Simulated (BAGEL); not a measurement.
# A workflow on C4H6 (SMILES C=C1CC1)

Aim: the energy (HF/def2-SVP), then a geometry optimisation (CASSCF(2,2)/def2-SVP) of C4H6. 

Program for the calculation: BAGEL 1.2.2.

2 further runs of the same task are left out: 2 set aside as unsound or not needed.

**Measured values to compare with.**

From NIST CCCBDB, for the gas: dipole moment 0.4 D.

How close the calculation comes is told below.

## 1. The structure to begin with

C4H6: 10 atoms, total charge 0, spin state singlet. SMILES: `C=C1CC1`. Geometry: relaxed at PBE0-D4/def2-TZVP.

Bond lengths: C1–C2 1.314 Å, C2–C3 1.458 Å, C2–C4 1.458 Å, C3–C4 1.528 Å, C1–H5 1.085 Å, C1–H6 1.085 Å, C3–H7 1.085 Å, C3–H8 1.085 Å, C4–H9 1.085 Å, C4–H10 1.085 Å. Some angles: C1–C2–C3 148.4°, C1–C2–C4 148.4°, C3–C2–C4 63.2°, C2–C3–C4 58.4°, C2–C4–C3 58.4°, C2–C1–H5 121.2°, C2–C1–H6 121.2°, C2–C3–H7 118.7°, C2–C3–H8 118.7°, C4–C3–H7 117.7°.

## 2. The energy at HF/def2-SVP (density fitting with cc-pvqz-jkfit) (run 1)

job.json

```json
{ "bagel": [

{
  "title": "molecule",
  "basis": "svp",
  "df_basis": "cc-pvqz-jkfit",
  "angstrom": true,
  "geometry": [
    { "atom": "C", "xyz": [   -1.246550,    0.749310,   -0.827290 ] },
    { "atom": "C", "xyz": [   -0.267200,    0.160900,   -0.177320 ] },
    { "atom": "C", "xyz": [    0.559730,   -1.024530,    0.014480 ] },
    { "atom": "C", "xyz": [    0.756050,    0.233700,    0.858730 ] },
    { "atom": "H", "xyz": [   -1.784520,    0.237140,   -1.617880 ] },
    { "atom": "H", "xyz": [   -1.546990,    1.765000,   -0.593050 ] },
    { "atom": "H", "xyz": [    0.122140,   -1.892780,    0.496620 ] },
    { "atom": "H", "xyz": [    1.316520,   -1.257730,   -0.727620 ] },
    { "atom": "H", "xyz": [    1.642590,    0.831980,    0.674530 ] },
    { "atom": "H", "xyz": [    0.448240,    0.197000,    1.898790 ] }
  ]
},
{
  "title": "hf"
},
{
  "title": "print",
  "file": "orbitals.molden",
  "orbitals": true
}

]}
```

Command:

```
$ BAGEL_NUM_THREADS=1 BAGEL job.json > job.out
```

What it wrote:

```text
* using 1 threads per process

  ===============================================================
  ===============================================================

  *** Geometry ***

  { "atom" : "C", "xyz" : [     -2.355638,      1.415991,     -1.563352 ] },
  { "atom" : "C", "xyz" : [     -0.504935,      0.304057,     -0.335086 ] },
  { "atom" : "C", "xyz" : [      1.057736,     -1.936081,      0.027363 ] },
  { "atom" : "C", "xyz" : [      1.428727,      0.441629,      1.622765 ] },
  { "atom" : "H", "xyz" : [     -3.372254,      0.448130,     -3.057350 ] },
  { "atom" : "H", "xyz" : [     -2.923387,      3.335367,     -1.120702 ] },
  { "atom" : "H", "xyz" : [      0.230811,     -3.576836,      0.938476 ] },
  { "atom" : "H", "xyz" : [      2.487862,     -2.376765,     -1.375003 ] },
  { "atom" : "H", "xyz" : [      3.104045,      1.572214,      1.274677 ] },
  { "atom" : "H", "xyz" : [      0.847051,      0.372276,      3.588193 ] },

  Number of auxiliary basis functions:      730

  Since a DF basis is specified, we compute 2- and 3-index integrals:
    o Being stored without compression. Storage requirement is 0.043 GB

  Number of basis functions:       86
  Number of electrons      :       30

    * METHOD: MOLECULE                             0.47

  *** RHF ***

  === Nuclear Repulsion ===
   109.8413280263

      * DIIS with orbital gradients will be used.

  === RHF iteration (svp) ===
      0       -154.64698371          0.01464624           0.07
      1       -154.76143676          0.00605102           0.07
      2       -154.77630776          0.00170154           0.07
      3       -154.77772067          0.00045525           0.07
      4       -154.77784179          0.00012631           0.07
      5       -154.77785310          0.00003039           0.07
      6       -154.77785433          0.00001348           0.07
      7       -154.77785450          0.00000413           0.07
      8       -154.77785452          0.00000105           0.07
      9       -154.77785452          0.00000028           0.07
     10       -154.77785452          0.00000010           0.07
     11       -154.77785452          0.00000004           0.07
     12       -154.77785452          0.00000001           0.07
     13       -154.77785452          0.00000000           0.07
    * SCF iteration converged.

    * Permanent dipole moment:
           (   -0.108501,     0.065273,    -0.072095) a.u.

    * METHOD: HF                                   1.10

    * METHOD: PRINT                                0.01

  ===============================================================
```

It took 1.8 s on 1 thread of Arm Neoverse V2, shared host.

## 3. A geometry optimisation at CASSCF(2,2)/def2-SVP (density fitting with cc-pvqz-jkfit, max step 0.1, 2 states averaged) (run 2)

input.json

```json
{ "bagel": [

{
  "title": "molecule",
  "basis": "svp",
  "df_basis": "cc-pvqz-jkfit",
  "angstrom": true,
  "geometry": [
    { "atom": "C", "xyz": [   -1.246550,    0.749310,   -0.827290 ] },
    { "atom": "C", "xyz": [   -0.267200,    0.160900,   -0.177320 ] },
    { "atom": "C", "xyz": [    0.559730,   -1.024530,    0.014480 ] },
    { "atom": "C", "xyz": [    0.756050,    0.233700,    0.858730 ] },
    { "atom": "H", "xyz": [   -1.784520,    0.237140,   -1.617880 ] },
    { "atom": "H", "xyz": [   -1.546990,    1.765000,   -0.593050 ] },
    { "atom": "H", "xyz": [    0.122140,   -1.892780,    0.496620 ] },
    { "atom": "H", "xyz": [    1.316520,   -1.257730,   -0.727620 ] },
    { "atom": "H", "xyz": [    1.642590,    0.831980,    0.674530 ] },
    { "atom": "H", "xyz": [    0.448240,    0.197000,    1.898790 ] }
  ]
},
{
  "title": "hf"
},
{
  "title": "optimize",
  "target": 0,
  "internal": false,
  "maxstep": 0.1,
  "maxiter": 40,
  "method": [
    {
      "title": "casscf",
      "nstate": 2,
      "nact": 2,
      "nclosed": 14,
      "active": [6, 26],
      "maxiter": 200,
      "natocc": true
    }
  ]
}

]}
```

Command:

```
$ BAGEL_NUM_THREADS=1 BAGEL input.json > input.out
```

What it wrote:

```text
* using 1 threads per process

  ===============================================================
  ===============================================================

  *** Geometry ***

  { "atom" : "C", "xyz" : [     -2.355638,      1.415991,     -1.563352 ] },
  { "atom" : "C", "xyz" : [     -0.504935,      0.304057,     -0.335086 ] },
  { "atom" : "C", "xyz" : [      1.057736,     -1.936081,      0.027363 ] },
[... 6 lines of this table left out ...]
  { "atom" : "H", "xyz" : [      0.847051,      0.372276,      3.588193 ] },

  Number of auxiliary basis functions:      730

  Since a DF basis is specified, we compute 2- and 3-index integrals:
    o Being stored without compression. Storage requirement is 0.043 GB

  Number of basis functions:       86
  Number of electrons      :       30

    * METHOD: MOLECULE                             0.47

  *** RHF ***

[... 11 lines left out ...]
    * SCF iteration converged.
[... 1 line left out ...]
    * Permanent dipole moment:
[... 28 lines left out ...]
    * Second-order optimization converged. *

[... 102 further lines ...]
                         Maximum     Tolerance   Converged?
  * Gradient            0.004412      0.000300           No
  * Displacement        0.004412      0.001200           No
  * Energy change    -154.768816      0.000001           No

  *** Geometry optimization started ***
     iter         energy               grad rms       time

      1       -154.76881632          0.00152504       10.93
      2       -154.76933591          0.00244834       12.90
      3       -154.77305786          0.00328234        8.27
[... 35 lines of this table left out ...]
     39       -154.77321538          0.00064282       15.89

  *** Geometry ***

  { "atom" : "C", "xyz" : [     -2.352081,      1.413853,     -1.560991 ] },
  { "atom" : "C", "xyz" : [     -0.507888,      0.308874,     -0.336872 ] },
  { "atom" : "C", "xyz" : [      1.541828,      0.488656,      1.501128 ] },
[... 6 lines of this table left out ...]
  { "atom" : "H", "xyz" : [      2.268274,     -2.625736,     -1.283704 ] },

    * METHOD: OPTIMIZE                           506.36

  ===============================================================
```

Run time: 8.5 min. Hardware: 1 thread of Arm Neoverse V2, shared host; peak memory 0.28 GiB.

The run stopped without converging.

## 4. Results

| quantity | value |
| --- | --- |
| run 1, HF/def2-SVP: total energy | -154.77785 Eh |
| run 1, HF/def2-SVP: dipole moment | 0.37 D |
| run 1, HF/def2-SVP: HOMO energy | -9.91 eV |
| run 1, HF/def2-SVP: LUMO energy | 4.23 eV |
| run 1, HF/def2-SVP: HOMO–LUMO gap | 14.14 eV |
| run 2, CASSCF(2,2)/def2-SVP | no result (not converged) |

At HF/def2-SVP: The measured dipole moment is 0.40 D (NIST CCCBDB); the computed value is 0.03 D (7 %) too low. 1 of the 2 runs did not end normally.
